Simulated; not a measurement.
**AlBH₂ (singlet): one geometry, many settings at distance B1–H3 = 0.987 Å**

Aim: run AlBH₂ (singlet) at one geometry under a spread of methods and options, and see what each costs and gives.

The runs use an electronic-structure code, Gaussian basis; the settings change from run to run.

12 further runs of the same task are left out: 7 that didn't finish, 5 set aside as unsound or not needed.

## Step 1: What is computed

The geometry derives from a PBE0/def2-TZVP stationary point (not a proven minimum). One bond is set to the value named and the two fragments are kept rigid.

4 atoms, charge 0, spin multiplicity 1.

Atoms are counted from 1 here; the program's logs count them from 0.

Bond lengths: B1–Al2 2.240 Å, B1–H3 0.987 Å, B1–H4 1.206 Å. Angles: Al2–B1–H3 123.6°, Al2–B1–H4 123.6°, H3–B1–H4 112.9°.

Coordinates:

```
B     0.0000    0.0046    1.4878
Al    0.0000    0.0046   -0.7526
H     0.0000    0.8271    2.0334
H     0.0000   -1.0004    2.1545
```

## Step 2: BCCD(T) on UHF/cc-pVDZ

in.yaml

```yaml
crystal:
  periodic: [false, false, false]
  atoms:
    - {symbol: B, position_ang: [0.000000, 0.004620, 1.487850]}
    - {symbol: Al, position_ang: [0.000000, 0.004620, -0.752601]}
    - {symbol: H, position_ang: [0.000000, 0.827118, 2.033439]}
    - {symbol: H, position_ang: [0.000000, -1.000360, 2.154486]}
basis:
  gaussian: {orbitals: cc-pVDZ, point_charges: [{charge: -0.50, position_ang: [3.350, 0.466, -0.143]}]}
magnetization: {spin_polarized: true, initial_magnetization: 0}
correlation: {method: bccd_t, electrons: valence}
scf: {lower_state_search: off}
```

Command:

```
dft run in.yaml --threads 1 --pin off --events-out ev --progress --plain --max-ram 2393MiB
```

The log of the run (excerpt; [...] marks lines left out):

```text
Functional definition: HF
  name "HF"
  cite "Fock, Z. Phys. 61, 126 (1930) doi:10.1007/BF01340294"
  parent pbe
[...]
399 factors; integrals over basis functions are off by at most 8.7e-4 eV
[...]
mean field -7283.39536614 eV, -267.6598428430 hartree, gradient 2.9e-6 eV, S^2 0.000000; 0 other end points of the search recorded, 0 dependent functions left out
6 core orbitals not correlated: weight in the atoms' cores, before any rotation towards them, 1.000 or more for the frozen orbitals, at most 0.000 for the correlated occupied ones
reference -7283.39536614 eV, -267.6598428430 hartree; 4, 4 occupied and 32, 32 virtual orbitals, 399 factors
second order -3.35488488 eV of doubles, -0.00000000 eV of singles
cycle   1  -4.05714791 eV  change   -7.0e-1 eV  update   7.6e-2
[...]
cycle  12  -4.36072250 eV  change   -5.3e-6 eV  update   8.4e-6
perturbative correction -0.09433236 eV, -0.0034666501 hartree
Total energy: -7287.85042099 eV, -267.8235630890 hartree
Checks for a lower state left out: stability, starts, cluster_reference, orbital_swaps, neighbouring_geometries, increment
```

Run time: 0.66 s. Hardware: 1 thread of Arm Neoverse V1, shared host.

From the report: ⟨S²⟩ of the determinant 0.000 (pure singlet: 0.00); correlation -4.4551 eV; largest double amplitude 0.09.

## Step 3: HF/cc-pVDZ

in.yaml

```yaml
crystal:
  periodic: [false, false, false]
  atoms:
    - {symbol: B, position_ang: [0.000000, 0.004620, 1.487850]}
    - {symbol: Al, position_ang: [0.000000, 0.004620, -0.752601]}
    - {symbol: H, position_ang: [0.000000, 0.827118, 2.033439]}
    - {symbol: H, position_ang: [0.000000, -1.000360, 2.154486]}
basis:
  gaussian: {orbitals: cc-pVDZ}
magnetization: {spin_polarized: false}
hamiltonian: {xc: hf}
output: {forces: true, orbitals: {seedname: orbitals}}
```

The command is unchanged.

The log of the run (excerpt; [...] marks lines left out):

```text
Functional definition: HF
  name "HF"
  cite "Fock, Z. Phys. 61, 126 (1930) doi:10.1007/BF01340294"
  parent pbe
[...]
399 factors; integrals over basis functions are off by at most 1.1e-3 eV
[...]
mean field -7283.10377056 eV, -267.6491269030 hartree, gradient 2.6e-5 eV, S^2 0.000000; 0 other end points of the search recorded, 0 dependent functions left out
[...]
reference -7283.10377056 eV, -267.6491269030 hartree; 10, 10 occupied and 32, 32 virtual orbitals, 399 factors
Total energy: -7283.10377056 eV, -267.6491269030 hartree
Atom 0 at     0.000000     0.004620     1.487850 Å, force    -0.000000    -7.739940    -4.944971 eV/Å
Atom 1 at     0.000000     0.004620    -0.752601 Å, force     0.000000    -0.052075    -0.159475 eV/Å
Atom 2 at     0.000000     0.827118     2.033439 Å, force     0.000000     8.005194     5.183085 eV/Å
Atom 3 at     0.000000    -1.000360     2.154486 Å, force     0.000000    -0.213179    -0.078640 eV/Å
Dipole moment:    -0.000000     0.051479     0.197460 e Å
```

It took 0.3 s on 1 thread of Arm Neoverse V1, shared host.

## Step 4: BCCD(T) on RHF/cc-pVDZ

Changes to in.yaml since step 3:

```diff
@@ -10,3 +10,4 @@
 magnetization: {spin_polarized: false}
-hamiltonian: {xc: hf}
-output: {forces: true, orbitals: {seedname: orbitals}}
+correlation: {method: bccd_t, electrons: outside_noble_gas}
+scf: {lower_state_search: off}
+output: {forces: true}
```

Launched as before.

The log of the run (excerpt; [...] marks lines left out):

```text
Functional definition: HF
  name "HF"
  cite "Fock, Z. Phys. 61, 126 (1930) doi:10.1007/BF01340294"
  parent pbe
[...]
399 factors; integrals over basis functions are off by at most 1.1e-3 eV
[...]
mean field -7283.10377056 eV, -267.6491269030 hartree, gradient 2.6e-6 eV, S^2 0.000000; 0 other end points of the search recorded, 0 dependent functions left out; unrestricted orbitals would lower it
6 core orbitals not correlated: weight in the atoms' cores, before any rotation towards them, 1.000 or more for the frozen orbitals, at most 0.000 for the correlated occupied ones
reference -7283.10377056 eV, -267.6491269030 hartree; 4, 4 occupied and 32, 32 virtual orbitals, 399 factors
second order -3.37021792 eV of doubles, -0.00000000 eV of singles
cycle   1  -4.07637127 eV  change   -7.1e-1 eV  update   7.7e-2
[...]
cycle  13  -4.38531884 eV  change    8.1e-7 eV  update   1.3e-6
perturbative correction -0.09648474 eV, -0.0035457487 hartree
[...]
Total energy: -7287.58557414 eV, -267.8138301468 hartree
Atom 0 at     0.000000     0.004620     1.487850 Å, force    -0.000000    -7.699808    -5.259076 eV/Å
Atom 1 at     0.000000     0.004620    -0.752601 Å, force     0.000000    -0.048198    -0.143520 eV/Å
Atom 2 at     0.000000     0.827118     2.033439 Å, force     0.000000     8.153647     5.316403 eV/Å
Atom 3 at     0.000000    -1.000360     2.154486 Å, force     0.000000    -0.405642     0.086193 eV/Å
Dipole moment:    -0.000000     0.046020     0.104137 e Å
Checks for a lower state left out: starts, cluster_reference, orbital_swaps, neighbouring_geometries, increment
```

Wall time 0.9 s (1 thread of Arm Neoverse V1, shared host).

From the report: correlation -4.4818 eV; largest double amplitude 0.09.

## Step 5: BCCD/STO-3G

Changes to in.yaml since step 4:

```diff
@@ -8,6 +8,6 @@
 basis:
-  gaussian: {orbitals: cc-pVDZ}
+  gaussian: {orbitals: STO-3G}
 magnetization: {spin_polarized: false}
-correlation: {method: bccd_t, electrons: outside_noble_gas}
-scf: {lower_state_search: off}
+hamiltonian: {xc: {name: PBE}}
+correlation: {method: bccd, electrons: all}
 output: {forces: true}
```

Launched as before.

The log of the run (excerpt; [...] marks lines left out):

```text
Functional definition: PBE
  name "PBE"
  cite "Perdew, Burke & Ernzerhof, Phys. Rev. Lett. 77, 3865 (1996) doi:10.1103/PhysRevLett.77.3865"
  parent pbe
[...]
181 factors; integrals over basis functions are off by at most 9.3e-5 eV
[...]
mean field -7207.25773815 eV, -264.8618366224 hartree, gradient 4.6e-6 eV, S^2 0.000000; 4 other end points of the search recorded, 0 dependent functions left out; unrestricted orbitals would lower it
reference -7194.32653734 eV, -264.3866237575 hartree; 10, 10 occupied and 6, 6 virtual orbitals, 181 factors
second order -1.69862854 eV of doubles, -0.19470928 eV of singles
cycle   1  -2.28409631 eV  change   -4.0e-1 eV  update   6.3e-2
[...]
cycle  12  -2.55214213 eV  change   -1.0e-6 eV  update   8.6e-7
[...]
Total energy: -7196.87867947 eV, -264.4804132508 hartree
Atom 0 at     0.000000     0.004620     1.487850 Å, force    -0.000000    -8.409092    -6.438625 eV/Å
Atom 1 at     0.000000     0.004620    -0.752601 Å, force     0.000000    -0.036063     1.162144 eV/Å
Atom 2 at     0.000000     0.827118     2.033439 Å, force    -0.000000     8.076512     5.491591 eV/Å
Atom 3 at     0.000000    -1.000360     2.154486 Å, force    -0.000000     0.368643    -0.215111 eV/Å
Dipole moment:     0.000000     0.024589    -0.471784 e Å
```

It took 1.4 s on 1 thread of Arm Neoverse V1, shared host.

From the report: correlation -2.5521 eV; largest double amplitude 0.09.

## Step 6: NEVPT2(8,6)/cc-pVDZ

Changes to in.yaml since step 5:

```diff
@@ -8,6 +8,4 @@
 basis:
-  gaussian: {orbitals: STO-3G}
-magnetization: {spin_polarized: false}
-hamiltonian: {xc: {name: PBE}}
-correlation: {method: bccd, electrons: all}
+  gaussian: {orbitals: cc-pVDZ}
+correlation: {method: sc_nevpt2, electrons: outside_noble_gas, active_space: {window: {electrons: 8, orbitals: 6}}}
 output: {forces: true}
```

Launched as before.

The log of the run (excerpt; [...] marks lines left out):

```text
Functional definition: HF
  name "HF"
  cite "Fock, Z. Phys. 61, 126 (1930) doi:10.1007/BF01340294"
  parent pbe
[...]
399 factors; integrals over basis functions are off by at most 1.1e-3 eV
[...]
mean field -7283.10377056 eV, -267.6491269030 hartree, gradient 2.6e-6 eV, S^2 0.000000; 4 other end points of the search recorded, 0 dependent functions left out; unrestricted orbitals would lower it
reference -7283.10377056 eV, -267.6491269030 hartree; 10, 10 occupied and 32, 32 virtual orbitals, 399 factors
state -7283.94330469 eV, -267.6799792132 hartree
state -7283.94330469 eV, -267.6799792132 hartree; corrected -7286.25223149 eV, -267.7648307082 hartree
[...]
Total energy: -7286.25223149 eV, -267.7648307082 hartree
Atom 0 at     0.000000     0.004620     1.487850 Å, force    -0.000000    -7.776312    -5.190117 eV/Å
Atom 1 at     0.000000     0.004620    -0.752601 Å, force    -0.000000    -0.047524    -0.078423 eV/Å
Atom 2 at     0.000000     0.827118     2.033439 Å, force     0.000000     8.089104     5.273793 eV/Å
Atom 3 at     0.000000    -1.000360     2.154486 Å, force     0.000000    -0.265268    -0.005253 eV/Å
Dipole moment:    -0.000000     0.047495     0.114300 e Å
```

It took 1.4 s on 1 thread of Arm Neoverse V1, shared host.

From the report: 125 determinants; active occupations 2.00, 2.00, 2.00, 1.86, 0.07, 0.07.

## Step 7: CCSD on RHF/STO-3G

Changes to in.yaml since step 6:

```diff
@@ -8,4 +8,6 @@
 basis:
-  gaussian: {orbitals: cc-pVDZ}
-correlation: {method: sc_nevpt2, electrons: outside_noble_gas, active_space: {window: {electrons: 8, orbitals: 6}}}
+  gaussian: {orbitals: STO-3G, fitting: {mean_field: def2-universal-jkfit}, point_charges: [{charge: 0.50, position_ang: [4.806, 0.641, 0.428]}]}
+magnetization: {spin_polarized: false}
+correlation: {method: ccsd, electrons: all}
+scf: {lower_state_search: off}
 output: {forces: true}
```

Same command.

The log of the run (excerpt; [...] marks lines left out):

```text
Functional definition: HF
  name "HF"
  cite "Fock, Z. Phys. 61, 126 (1930) doi:10.1007/BF01340294"
  parent pbe
[...]
239 factors; integrals over basis functions are off by at most 7.0e-3 eV
[...]
mean field -7194.50755134 eV, -264.3932758994 hartree, gradient 1.1e-6 eV, S^2 0.000000; 0 other end points of the search recorded, 0 dependent functions left out; unrestricted orbitals would lower it
reference -7194.50755134 eV, -264.3932758994 hartree; 10, 10 occupied and 6, 6 virtual orbitals, 239 factors
second order -1.60909928 eV of doubles, -0.00000000 eV of singles
cycle   1  -2.05028156 eV  change   -4.4e-1 eV  update   6.6e-2
[...]
cycle  13  -2.33500823 eV  change    3.3e-6 eV  update   1.9e-6
[...]
Total energy: -7196.84255958 eV, -264.4790858693 hartree
Atom 0 at     0.000000     0.004620     1.487850 Å, force    -0.025807    -8.413879    -6.414799 eV/Å
Atom 1 at     0.000000     0.004620    -0.752601 Å, force    -0.054981    -0.045733     1.125799 eV/Å
Atom 2 at     0.000000     0.827118     2.033439 Å, force     0.033602     8.077782     5.487086 eV/Å
Atom 3 at     0.000000    -1.000360     2.154486 Å, force     0.023280     0.377783    -0.225490 eV/Å
Dipole moment:    -0.040756     0.018439    -0.473767 e Å
Checks for a lower state left out: starts, cluster_reference, orbital_swaps, neighbouring_geometries, increment
```

It took 0.21 s on 1 thread of Arm Neoverse V1, shared host.

From the report: correlation -2.3350 eV; T1 0.005; largest double amplitude 0.09.

## Step 8: CCSD on RHF/cc-pVTZ-DK

in.yaml

```yaml
crystal:
  periodic: [false, false, false]
  atoms:
    - {symbol: B, position_ang: [0.000000, 0.004620, 1.487850]}
    - {symbol: Al, position_ang: [0.000000, 0.004620, -0.752601]}
    - {symbol: H, position_ang: [0.000000, 0.827118, 2.033439]}
    - {symbol: H, position_ang: [0.000000, -1.000360, 2.154486]}
basis:
  gaussian: {orbitals: cc-pVTZ-DK}
magnetization: {spin_polarized: false}
correlation: {method: ccsd, electrons: valence}
scf: {lower_state_search: off}
```

The command is unchanged.

The log of the run (excerpt; [...] marks lines left out):

```text
Functional definition: HF
  name "HF"
  cite "Fock, Z. Phys. 61, 126 (1930) doi:10.1007/BF01340294"
  parent pbe
[...]
541 factors; integrals over basis functions are off by at most 1.5e-3 eV
[...]
mean field -7295.61247785 eV, -268.1088134172 hartree, gradient 3.3e-6 eV, S^2 0.000000; 0 other end points of the search recorded, 0 dependent functions left out
6 core orbitals not correlated: weight in the atoms' cores, before any rotation towards them, 1.000 or more for the frozen orbitals, at most 0.000 for the correlated occupied ones
reference -7295.61247785 eV, -268.1088134172 hartree; 4, 4 occupied and 82, 82 virtual orbitals, 541 factors
second order -4.14344059 eV of doubles, -0.00000000 eV of singles
cycle   1  -4.77046148 eV  change   -6.3e-1 eV  update   7.4e-2
[...]
cycle  12  -5.07089123 eV  change    2.4e-6 eV  update   3.2e-6
Total energy: -7300.68336908 eV, -268.2951652327 hartree
Relativity: scalar
Checks for a lower state left out: stability, starts, cluster_reference, orbital_swaps, neighbouring_geometries, increment
```

Run time: 1 s. Hardware: 1 thread of Arm Neoverse V1, shared host.

From the report: correlation -5.0709 eV; T1 0.013; largest double amplitude 0.08.

## Step 9: CASSCF(4,4)/cc-pVDZ

Changes to in.yaml since step 8:

```diff
@@ -8,5 +8,4 @@
 basis:
-  gaussian: {orbitals: cc-pVTZ-DK}
-magnetization: {spin_polarized: false}
-correlation: {method: ccsd, electrons: valence}
-scf: {lower_state_search: off}
+  gaussian: {orbitals: cc-pVDZ}
+correlation: {active_space: {window: {electrons: 4, orbitals: 4}}}
+output: {forces: true}
```

The command is unchanged.

The log of the run (excerpt; [...] marks lines left out):

```text
Functional definition: HF
  name "HF"
  cite "Fock, Z. Phys. 61, 126 (1930) doi:10.1007/BF01340294"
  parent pbe
[...]
399 factors; integrals over basis functions are off by at most 1.1e-3 eV
[...]
mean field -7283.10377056 eV, -267.6491269030 hartree, gradient 2.6e-6 eV, S^2 0.000000; 4 other end points of the search recorded, 0 dependent functions left out
reference -7283.10377056 eV, -267.6491269030 hartree; 10, 10 occupied and 32, 32 virtual orbitals, 399 factors
state -7283.94359387 eV, -267.6799898406 hartree
[...]
Total energy: -7283.94359387 eV, -267.6799898406 hartree
Atom 0 at     0.000000     0.004620     1.487850 Å, force    -0.000000    -7.737082    -5.037587 eV/Å
Atom 1 at     0.000000     0.004620    -0.752601 Å, force     0.000000    -0.052277    -0.079756 eV/Å
Atom 2 at     0.000000     0.827118     2.033439 Å, force     0.000000     8.001876     5.189675 eV/Å
Atom 3 at     0.000000    -1.000360     2.154486 Å, force     0.000000    -0.212516    -0.072332 eV/Å
Dipole moment:    -0.000000     0.052500     0.114974 e Å
```

Wall time 0.81 s (1 thread of Arm Neoverse V1, shared host).

From the report: 36 determinants; active occupations 2.00, 1.87, 0.07, 0.07.

## Step 10: CCSD/cc-pVDZ

Changes to in.yaml since step 9:

```diff
@@ -9,3 +9,6 @@
   gaussian: {orbitals: cc-pVDZ}
-correlation: {active_space: {window: {electrons: 4, orbitals: 4}}}
+magnetization: {spin_polarized: false}
+hamiltonian: {xc: {name: PBE0}}
+correlation: {method: ccsd, electrons: valence}
+accuracy: high
 output: {forces: true}
```

Launched as before.

The log of the run (excerpt; [...] marks lines left out):

```text
Functional definition: PBE0
  name "PBE0"
  cite "Adamo & Barone, J. Chem. Phys. 110, 6158 (1999) doi:10.1063/1.478522"
  cite "Perdew, Burke & Ernzerhof, Phys. Rev. Lett. 77, 3865 (1996) doi:10.1103/PhysRevLett.77.3865"
  parent pbe
[...]
885 factors; integrals over basis functions are off by at most 3.7e-9 eV
[...]
mean field -7297.77423261 eV, -268.1882564394 hartree, gradient 1.9e-8 eV, S^2 0.000000; 0 other end points of the search recorded, 0 dependent functions left out; unrestricted orbitals would lower it
6 core orbitals not correlated: weight in the atoms' cores, before any rotation towards them, 1.000 or more for the frozen orbitals, at most 0.000 for the correlated occupied ones
reference -7282.94768017 eV, -267.6433906871 hartree; 4, 4 occupied and 32, 32 virtual orbitals, 885 factors
second order -3.46202287 eV of doubles, -0.08414864 eV of singles
cycle   1  -4.20434601 eV  change   -6.6e-1 eV  update   7.3e-2
[...]
cycle  26  -4.49696706 eV  change  -7.4e-10 eV  update  6.1e-10
[...]
Total energy: -7287.44464723 eV, -267.8086511783 hartree
Atom 0 at     0.000000     0.004620     1.487850 Å, force    -0.000000    -7.703400    -5.239761 eV/Å
Atom 1 at     0.000000     0.004620    -0.752601 Å, force    -0.000000    -0.048235    -0.137073 eV/Å
Atom 2 at     0.000000     0.827118     2.033439 Å, force    -0.000000     8.134674     5.304862 eV/Å
Atom 3 at     0.000000    -1.000360     2.154486 Å, force    -0.000000    -0.383039     0.071972 eV/Å
Dipole moment:     0.000000     0.046231     0.105819 e Å
```

Run time: 6 s. Hardware: 1 thread of Arm Neoverse V1, shared host.

From the report: correlation -4.4970 eV; T1 0.012; largest double amplitude 0.09. The orbitals are Kohn-Sham ones, so correlation energy and T1 don't compare with those on Hartree-Fock orbitals.

## Step 11: The runs in one table

Where basis and cores are those of an earlier RCCSDT(Q)/cc-pVDZ run (-7287.6136 eV), and the state is the same kind, the miss against it is given.

```
                                         level         correlated  functions  energy (eV)  from RCCSDT(Q) (meV)    time
BCCD(T) on UHF/cc-pVDZ (beside a point charge)            valence         42   -7287.8504                        0.66 s
                                    HF/cc-pVDZ                            42   -7283.1038                4509.8   0.3 s
                        BCCD(T) on RHF/cc-pVDZ  outside noble gas         42   -7287.5856                  28.0   0.9 s
                 BCCD/STO-3G (on PBE orbitals)                all         16   -7196.8787                         1.4 s
                           NEVPT2(8,6)/cc-pVDZ  outside noble gas         42   -7286.2522                1361.3   1.4 s
    CCSD on RHF/STO-3G (beside a point charge)                all         16   -7196.8426                        0.21 s
                        CCSD on RHF/cc-pVTZ-DK            valence         92   -7300.6834                           1 s
                           CASSCF(4,4)/cc-pVDZ                            42   -7283.9436                3670.0  0.81 s
               CCSD/cc-pVDZ (on PBE0 orbitals)            valence         42   -7287.4446                 168.9     6 s
```

## Step 12: Outcome

| quantity | value |
| --- | --- |
| runs | 9 |
| quickest | CCSD on RHF/STO-3G (beside a point charge), 0.21 s |
| slowest | CCSD/cc-pVDZ (on PBE0 orbitals), 6 s |

Total energies in different bases, with other cores or another treatment of relativity can't be set against each other. CCSD/cc-pVDZ (on PBE0 orbitals) took 29 times as long as CCSD on RHF/STO-3G (beside a point charge); the jobs differ in more than the method. Among the correlated runs with a miss given, it spans +28 to +1361 meV. Hartree-Fock, CASSCF and CASCI lack dynamic correlation by design. Cores frozen from Kohn-Sham orbitals shift the total energy.
